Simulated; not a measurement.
## RuO₂: computed property card

RuO2:
```xyz
6
Lattice="4.4666 0.0000 0.0000 0.0000 4.4666 0.0000 0.0000 0.0000 3.0931" Properties=species:S:1:pos:R:3 pbc="T T T"
Ru     2.2333     2.2333     1.5466
Ru     0.0000     0.0000     0.0000
O      3.6007     0.8660     1.5466
O      0.8660     3.6007     1.5466
O      1.3674     1.3674     0.0000
O      3.0993     3.0993     0.0000
```

Space group P4_2/mnm (No. 136), rutile; conventional cell a = b = 4.4666 Å, c = 3.0931 Å, α = β = γ = 90.00°.

Method: PBEsol (plane waves, PAW). Geometry: relaxed at this level of theory. Other levels are named where they apply.

Cell and energy:

```json
{
 "volume_per_atom": "10.28 Å³",
 "density": "7.16 g/cm³",
 "Formation energy from the elements (no fitted shifts)": "-102 kJ/mol-atom"
}
```

Electronic structure:

```json
{
 "electronic_character": "metallic (no gap)",
 "Density of states at the Fermi level": "0.58 states/eV per atom (mean over ±0.08 eV)",
 "Gap with spin–orbit coupling": "none (metallic)"
}
```

Mechanics:

```json
{
  "Bulk modulus (Birch–Murnaghan fit)": "277 GPa",
  "Pressure derivative B′": "4.7",
  "Elastic constants (relaxed ions, GPa)": "C11 = 313, C12 = 267, C13 = 220, C33 = 569, C44 = 115, C66 = 235",
  "mechanical_stability": "stable (all eigenvalues of C positive)",
  "hill_bulk_and_shear_moduli": "284 and 97.2 GPa",
  "Young's modulus": "262 GPa",
  "Poisson's ratio": "0.35",
  "debye_temperature_from_the_elastic_constants": "567 K"
}
```

Phonons:

```json
{
  "highest_zone_centre_frequency": "711 cm⁻¹",
  "zone_centre_stability": "no imaginary mode at Γ"
}
```

Measured values beside these (the calculation is for a static lattice, so differences also hold thermal and zero-point effects unless the basis says static lattice):

```tsv
quantity	measured	PBEsol	basis and source
a (Å)	4.497	4.467	room temperature; as given in Zenji Hiroi, Progress in Solid State Chemistry (2015), arXiv:1503.02262
c (Å)	3.105	3.093	room temperature; as given in Zenji Hiroi, Progress in Solid State Chemistry (2015), arXiv:1503.02262
B₀ (GPa)	270	277	room temperature; as given in YANLING LI, ZHI ZENG, International Journal of Modern Physics C (2008), arXiv:0807.3251
ΔH_f (eV/atom)	-1.05	-1.06	room temperature; 298 K; as given in arXiv:1811.08952
```

Symmetry was held in the PBEsol relaxation. No spin polarisation was allowed. As this level gives no gap, shear constants depend on the k-mesh and smearing (Fermi–Dirac, 0.1 eV here). As this level gives no gap, phonon frequencies hold no LO–TO term and depend on the k-mesh and smearing (Fermi–Dirac, 0.1 eV here). The references are the lowest solids computed at this level, not always the standard phases (solids in place of the gases). Scalar-relativistic: spin–orbit coupling is off unless named, which matters more the heavier the elements.

Potentials: the earlier of the program's two PAW sets. The files were generated under PBE; for other functionals the program regenerates the frozen cores, and for LDA and PBEsol the local potential too.
